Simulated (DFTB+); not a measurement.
DFTB+ input (SCC-DFTB): The folder sk holds the Slater-Koster set scc that CP2K ships.

```
Geometry = xyzFormat {
10

O      0.44187469     1.33485861     0.12974526
C     -0.05433681     0.28429606     0.03240259
N      1.01706973    -0.94595571    -0.13354246
C     -1.45221658    -0.19963021     0.02418072
H      0.82672373    -1.72574334     0.50046318
H     -2.11892134     0.65910120     0.05169695
H     -1.64770358    -0.79921607    -0.86796571
H     -1.63131075    -0.83031322     0.89974415
H      1.94584384    -0.56465997     0.06579244
H      1.01020268    -1.30434259    -1.09239559
}
Hamiltonian = DFTB {
  SCC = Yes
  SCCTolerance = 1e-8
  MaxSCCIterations = 300
  Charge = 1
  SlaterKosterFiles = Type2FileNames {
    Prefix = "sk/"
    Separator = ""
    Suffix = ".spl"
    LowerCaseTypeName = Yes
  }
  MaxAngularMomentum {
    C = "p"
    H = "s"
    N = "p"
    O = "p"
  }
  Filling = Fermi { Temperature [K] = 0 }
}
ParserOptions { ParserVersion = 14 }
```

Output:

```
|===============================================================================
|
|  DFTB+ development version
|
|  Copyright (C) 2006 - 2025  DFTB+ developers group
|
|===============================================================================
|
|  When publishing results obtained with DFTB+, please cite the following
|  reference:
|
|    Recent Developments in DFTB+, a Software Package for Efficient Atomistic
|    Quantum Mechanical Simulations, J. Phys. Chem. A 129, 5373−5390 (2025).
|    [https://doi.org/10.1021/acs.jpca.5c01146]
|
|  You should also cite additional publications crediting the parametrization
|  data you use. Please consult the documentation of the SK-files for the
|  references.
|
|===============================================================================

Reading input file 'dftb_in.hsd'
Parser version: 14

--------------------------------------------------------------------------------
Reading SK-files:
./sk/oo.spl
./sk/oc.spl
./sk/on.spl
./sk/oh.spl
./sk/cc.spl
./sk/cn.spl
./sk/ch.spl
./sk/nn.spl
./sk/nh.spl
./sk/hh.spl
Done.

Processed input in HSD format written to 'dftb_pin.hsd'

Starting initialization...
--------------------------------------------------------------------------------
WARNING!
-> Dipole printed for a charged system : origin dependent quantity
Mode:                        Static calculation
Self consistent charges:     Yes
SCC-tolerance:                 0.100000E-07
Max. scc iterations:                    300
Shell resolved Hubbard:      No
Spin polarisation:           No
Nr. of up electrons:            12.000000
Nr. of down electrons:          12.000000
Periodic boundaries:         No
Electronic solver:           Relatively robust
Mixer:                       Broyden mixer
Mixing parameter:                  0.200000
Nr. of chrg. vec. in memory:            300
Max. SCC-cycles:                        300
Electronic temperature:              0.100000E-07 H      0.272114E-06 eV
Initial charges:             Set automatically (system chrg:   0.100E+01)
Included shells:             O:  s, p
                             C:  s, p
                             N:  s, p
                             H:  s
Extra options:
                             Mulliken analysis

--------------------------------------------------------------------------------

***  Geometry step: 0

 iSCC Total electronic   Diff electronic      SCC error
    1   -0.11486280E+02    0.00000000E+00    0.83688099E+00
    2   -0.11520023E+02   -0.11486280E+02    0.50419716E+00
    3   -0.11537377E+02   -0.33743452E-01    0.17121065E+00
    4   -0.11537878E+02   -0.17354148E-01    0.14496490E+00
    5   -0.11539476E+02   -0.50092201E-03    0.23454664E-01
    6   -0.11539518E+02   -0.15980911E-02    0.16397333E-02
    7   -0.11539517E+02   -0.41556181E-04    0.34071710E-02
    8   -0.11539518E+02    0.51265352E-06    0.13864724E-03
    9   -0.11539518E+02   -0.62560957E-06    0.20612679E-04
   10   -0.11539518E+02   -0.89518792E-09    0.53434027E-05
   11   -0.11539518E+02   -0.93139718E-10    0.25198481E-05
   12   -0.11539518E+02   -0.11262102E-11    0.71851709E-07
>> Charges saved for restart in charges.bin
   13   -0.11539518E+02   -0.37658765E-12    0.28337346E-08

Total Energy:                      -11.0900657041 H         -301.7760 eV
Extrapolated to 0K:                -11.0900657041 H         -301.7760 eV
Total Mermin free energy:          -11.0900657041 H         -301.7760 eV
Force related energy:              -11.0900657041 H         -301.7760 eV

 Fermi distribution function

Calculation with static geometry

********************************************************************************
 iSCC Total electronic   Diff electronic      SCC error
   13   -0.11539518E+02   -0.37658765E-12    0.28337346E-08
********************************************************************************

 Total charge:     1.00000000

 Atomic gross charges (e)
 Atom           Charge
    1      -0.18474151
    2       0.42533551
    3      -0.15305089
    4      -0.24557729
    5       0.24649871
    6       0.15389461
    7       0.12313631
    8       0.12869921
    9       0.25677578
   10       0.24902958

Nr. of electrons (up):     24.00000000
Atom populations (up)
 Atom       Population
    1       6.18474151
    2       3.57466449
    3       5.15305089
    4       4.24557729
    5       0.75350129
    6       0.84610539
    7       0.87686369
    8       0.87130079
    9       0.74322422
   10       0.75097042

l-shell populations (up)
 Atom Sh.   l       Population
    1   1   0       1.72308908
    1   2   1       4.46165243
    2   1   0       1.14206794
    2   2   1       2.43259655
    3   1   0       1.44459334
    3   2   1       3.70845755
    4   1   0       1.26287730
    4   2   1       2.98269999
    5   1   0       0.75350129
    6   1   0       0.84610539
    7   1   0       0.87686369
    8   1   0       0.87130079
    9   1   0       0.74322422
   10   1   0       0.75097042

Orbital populations (up)
 Atom Sh.   l   m       Population  Label
    1   1   0   0       1.72308908  s
    1   2   1  -1       1.48512534  p_y
    1   2   1   0       1.25245478  p_z
    1   2   1   1       1.72407231  p_x
    2   1   0   0       1.14206794  s
    2   2   1  -1       0.77131090  p_y
    2   2   1   0       0.81645192  p_z
    2   2   1   1       0.84483373  p_x
    3   1   0   0       1.44459334  s
    3   2   1  -1       1.26024607  p_y
    3   2   1   0       1.18250723  p_z
    3   2   1   1       1.26570425  p_x
    4   1   0   0       1.26287730  s
    4   2   1  -1       1.03209933  p_y
    4   2   1   0       1.01793021  p_z
    4   2   1   1       0.93267045  p_x
    5   1   0   0       0.75350129  s
    6   1   0   0       0.84610539  s
    7   1   0   0       0.87686369  s
    8   1   0   0       0.87130079  s
    9   1   0   0       0.74322422  s
   10   1   0   0       0.75097042  s

Fermi level:                        -0.3891165121 H          -10.5884 eV
Band energy:                       -17.4717065165 H         -475.4293 eV
TS:                                  0.0000000000 H            0.0000 eV
Band free energy (E-TS):           -17.4717065165 H         -475.4293 eV
Extrapolated E(0K):                -17.4717065165 H         -475.4293 eV
Input / Output electrons (q):     24.0000000000     24.0000000000

Energy H0:                         -11.6784749917 H         -317.7875 eV
Energy SCC:                          0.1389571677 H            3.7812 eV
Total Electronic energy:           -11.5395178240 H         -314.0063 eV
Repulsive energy:                    0.4494521198 H           12.2302 eV
Total energy:                      -11.0900657041 H         -301.7760 eV
Extrapolated to 0:                 -11.0900657041 H         -301.7760 eV
Total Mermin free energy:          -11.0900657041 H         -301.7760 eV
Force related energy:              -11.0900657041 H         -301.7760 eV

Non-constrained calculation

SCC converged

Warning: dipole moment is not defined absolutely!
Dipole moment:    0.59015227   -1.75919132   -0.20899245 au
Dipole moment:    1.50001756   -4.47141870   -0.53120585 Debye
```

The dipole moment of an ion depends on the origin.
